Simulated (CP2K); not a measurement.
# CH3NS (thioformamide): GFN1-xTB

Aim: the energy change on altering one bond length of CH3NS (thioformamide) at GFN1-xTB, from 2 runs. 

Program for the calculation: CP2K 2026.2.

5 further runs of the same task are left out: 5 that didn't finish.

**What is known from experiment.**

**Q: What are the rotational constants in the ground state?**
A: Millimeter-wave absorption of the vapour at room temperature and about 10 Pa gives A₀ = 61754.8024 ± 0.0081, B₀ = 6101.80024 ± 0.00014 and C₀ = 5549.82889 ± 0.00013 MHz for the parent isotopologue [1]. The uncertainties are one standard deviation, and the constants refer to the A-reduction; the S-reduction moves B and C by about 0.03 MHz, far more than their errors [1]. Zero-point motion separates these constants from equilibrium ones by up to roughly 1%, so a calculated geometry needs a vibrational correction before a finer comparison.

**Q: How do isotopic substitution and vibrational excitation change them?**
A: Samples of natural abundance gave A₀, B₀ and C₀ as follows: 61632.104, 5952.38931 and 5424.98705 MHz for ³⁴S; 60002.038, 6085.09318 and 5521.38188 MHz for ¹³C; 61319.746, 5919.64877 and 5395.37815 MHz for ¹⁵N [1]. Their uncertainties are below 0.1 MHz in A₀ and below 0.001 MHz in B₀ and C₀ [1].
For the parent species, A, B and C are 61118.626, 6098.12788 and 5552.46610 MHz in v₁₂ = 1, and 61890.776, 6101.04527 and 5544.50067 MHz in v₉ = 1 [1]. These two states were fitted with Coriolis coupling between them [1], so their constants depend on how that coupling is modelled. The ground-state set is therefore the cleaner test of a computed structure.

**Q: What is known of the dipole moment?**
A: The component along the a axis is 3.99 ± 0.02 D, a value quoted from earlier work, which found the b-component to be weak [1].

**Q: Where are the infrared bands?**
A: In solid argon at 3 K the strongest bands lie at 3519.4, 3402.2, 1597.6, 1432.0, 1287.6 and 393.1 cm⁻¹ [2]. By position, the upper two are the antisymmetric and symmetric NH₂ stretches. All six are observed band positions in a host, not harmonic frequencies of the free molecule.

**Q: Which bands from the same experiments belong to another molecule?**
A: UV irradiation of the matrix produces new bands, assigned to four conformers of the thiolimine tautomer, HN=CH–SH [2]. They should not be set beside a calculation on thioformamide. In the labels below, the first letter gives the S–H orientation and the second the N–H orientation (c for s-cis, t for s-trans).
The CN torsion is placed at 940.0 cm⁻¹ for cc and 912.7 cm⁻¹ for tc [2]. The N–H bend is placed at 1162.2 cm⁻¹ for cc, at 1171.8 and 1173.2 cm⁻¹ for ct, and at 1176.9 cm⁻¹ for tt [2]. Four further bands, at 1346.2 (ct), 1349.3 (cc), 1352.7 (tc) and 1358.0 cm⁻¹ (tt), are described as C–H stretches [2], though their position is that of a C–H bend. The conformers were told apart by their response to the irradiation wavelength and with the help of computed spectra [2], so the closely spaced bands are not an independent check on such calculations.

Sources

[1] "Millimeter- and submillimeter-wave spectroscopy of thioformamide and interstellar search toward Sgr B2(N)" (2020, arXiv:2009.07592)
[2] "Characterization of the Simplest Thiolimine: The Higher Energy Tautomer of Thioformamide" (2021, doi:10.1002/chem.202005188)

This is context; the session makes no direct comparison.

## Step 1: Starting point

CH3NS has 6 atoms, charge 0, and is taken as a singlet. As SMILES, `NC=S`. The coordinates come from a PBE0-D4/def2-TZVP relaxation. This is one conformer, not always the lowest.

Bond lengths: N1–C2 1.334 Å, C2–S3 1.630 Å, N1–H4 1.007 Å, N1–H5 1.005 Å, C2–H6 1.092 Å. Angles: N1–C2–S3 126.0°, N1–C2–H6 112.7°, S3–C2–H6 121.3°, C2–N1–H4 119.2°, C2–N1–H5 121.6°, H4–N1–H5 119.2°.

## Step 2: A single-point energy at GFN1-xTB

Input file molecule.inp:

```
&FORCE_EVAL
 METHOD QS
 &DFT
  CHARGE 0
  MULTIPLICITY 1
  ! Quickstep
  &QS
   METHOD XTB
   EPS_DEFAULT 1.0E-10
   &XTB
    GFN_TYPE TBLITE
    &TBLITE
     METHOD GFN1
    &END
    CHECK_ATOMIC_CHARGES F
   &END
  &END
  ! isolated system
  &POISSON
   PERIODIC NONE
   POISSON_SOLVER ANALYTIC
  &END
  ! self-consistent field
  &SCF
   SCF_GUESS ATOMIC
   EPS_SCF 1.0E-06
   MAX_SCF 150
   ADDED_MOS 8
   &DIAGONALIZATION
    ALGORITHM STANDARD
   &END
   &MIXING
    METHOD DIRECT_P_MIXING
    ALPHA 0.4
   &END
  &END
  &PRINT
   &MOMENTS
    PERIODIC F
    REFERENCE COM
    MAX_MOMENT 1
   &END
   &MO ON
    ENERGIES T
    OCCUPATION_NUMBERS T
    NDIGITS 6
    &EACH
     QS_SCF 0
    &END
    ADD_LAST NUMERIC
   &END
   &HIRSHFELD OFF
   &END
  &END
 &END
 ! structure
 &SUBSYS
  ! box in angstrom
  &CELL
   ABC [angstrom] 10.8 10.2 9.3
   PERIODIC NONE
  &END
  &COORD
   N     -0.636300    -0.048520    -0.353380
   C      0.513110     0.141070     0.297200
   S      1.569440    -1.020450     0.735440
   H     -0.905950    -0.983900    -0.612500
   H     -1.239950     0.718840    -0.591650
   H      0.699650     1.192950     0.524900
  &END
  &TOPOLOGY
   &CENTER_COORDINATES
   &END
  &END
 &END
&END

&GLOBAL
 PROJECT_NAME molecule
 RUN_TYPE ENERGY
 PRINT_LEVEL MEDIUM
&END
```

Run with:

```console
$ OMP_NUM_THREADS=1 cp2k.psmp -i molecule.inp -o molecule.out
```

Log:

```text
CP2K| version string:                                       CP2K version 2026.2
[...]
 GLOBAL| Method name                                                        CP2K
[...]
 GLOBAL| Run type                                                         ENERGY
[...]
                             - Atoms:                                          6
[...]
                             - Spherical basis functions:                     23
[...]
 Number of electrons:                                                         18
[...]
  *** SCF run converged in    13 steps ***
[...]
  Fermi energy:                                                -0.29599660976073
[...]
 TB_DIPOLE| Moment [Debye]         -2.68278604       1.40086066      -1.29840099
 TB_DIPOLE| Derivative [a.u.]       0.00000000       0.00000000       0.00000000
[...]
 ENERGY| Total FORCE_EVAL ( QS ) energy [hartree]            -10.591764418581278
[...]
```

Run time: 0.3 s. Hardware: 1 thread of Arm Neoverse V1, shared host.

## Step 3: The distorted shape, same level

Input file calc.inp:

```
&FORCE_EVAL
   METHOD Quickstep
   &DFT
      &QS
         METHOD XTB
         EPS_DEFAULT 1.0E-10
         &XTB
            GFN_TYPE TBLITE
            &TBLITE
               METHOD GFN1
            &END TBLITE
            CHECK_ATOMIC_CHARGES F
         &END XTB
      &END QS
      &POISSON
         PERIODIC NONE
         POISSON_SOLVER ANALYTIC
      &END POISSON
      &SCF
         SCF_GUESS ATOMIC
         EPS_SCF 1.0E-06
         MAX_SCF 150
         ADDED_MOS 8
         &DIAGONALIZATION
            ALGORITHM STANDARD
         &END DIAGONALIZATION
         &MIXING
            METHOD DIRECT_P_MIXING
            ALPHA 0.4
         &END MIXING
      &END SCF
      ! extra output
      &PRINT
         &MOMENTS
            PERIODIC F
            REFERENCE COM
            MAX_MOMENT 1
         &END MOMENTS
         &MO ON
            ENERGIES T
            OCCUPATION_NUMBERS T
            NDIGITS 6
            &EACH
               QS_SCF 0
            &END EACH
            ADD_LAST NUMERIC
         &END MO
         &HIRSHFELD OFF
         &END HIRSHFELD
      &END PRINT
   &END DFT
   &SUBSYS
      ! vacuum box
      &CELL
         ABC 11.4 10.3 9.7
         PERIODIC NONE
      &END CELL
      &COORD
         N     -1.210969    -0.143309    -0.678650
         C      0.513110     0.141070     0.297200
         S      1.569440    -1.020450     0.735440
         H     -1.480619    -1.078689    -0.937770
         H     -1.814619     0.624051    -0.916920
         H      0.699650     1.192950     0.524900
      &END COORD
      &TOPOLOGY
         &CENTER_COORDINATES
         &END CENTER_COORDINATES
      &END TOPOLOGY
   &END SUBSYS
&END FORCE_EVAL
&GLOBAL
   PROJECT_NAME calc
   RUN_TYPE ENERGY
   PRINT_LEVEL MEDIUM
&END GLOBAL
```

Run with:

```console
$ OMP_NUM_THREADS=1 cp2k.psmp -i calc.inp -o calc.out
```

Log:

```text
CP2K| version string:                                       CP2K version 2026.2
[...]
 GLOBAL| Method name                                                        CP2K
[...]
 GLOBAL| Run type                                                         ENERGY
[...]
                             - Atoms:                                          6
[...]
                             - Spherical basis functions:                     23
[...]
 Number of electrons:                                                         18
[...]
  *** SCF run converged in    18 steps ***
[...]
  Fermi energy:                                                -0.35709617818044
[...]
 TB_DIPOLE| Moment [Debye]         -0.35659976       0.77617650      -0.10225591
 TB_DIPOLE| Derivative [a.u.]       0.00000000       0.00000000       0.00000000
[...]
 ENERGY| Total FORCE_EVAL ( QS ) energy [hartree]            -10.477615753413865
[...]
```

Wall time 0.3 s (1 thread of Arm Neoverse V1, shared host).

## Step 4: What came out

At GFN1-xTB:

| quantity | value |
| --- | --- |
| first shape: total energy | -10.59176 Eh |
| first shape: dipole moment (from atomic charges alone) | 3.29 D |
| first shape: HOMO energy | -9.84 eV |
| first shape: LUMO energy | -7.16 eV |
| first shape: HOMO–LUMO gap | 2.68 eV |
| first shape: dispersion energy | -3.85 kJ/mol |
| distorted shape: total energy | -10.47762 Eh |
| distorted shape: dipole moment (from atomic charges alone) | 0.86 D |
| distorted shape: HOMO energy | -10.49 eV |
| distorted shape: LUMO energy | -8.94 eV |
| distorted shape: HOMO–LUMO gap | 1.55 eV |
| distorted shape: dispersion energy | -3.84 kJ/mol |
| energy change with the N1–C2 bond stretched from 1.334 to 2.001 Å | 3.106 eV |

With the N1–C2 bond stretched from 1.334 to 2.001 Å the energy rises by 3.11 eV (72 kcal/mol). The first shape isn't relaxed at this level, so the change isn't measured from a minimum. A restricted reference can't describe the breaking bond well at this length. The dipole (first shape) comes from point charges on the atoms alone, without atomic dipoles, so it is partial. The dipole (distorted shape) comes from point charges on the atoms alone, without atomic dipoles, so it is partial.
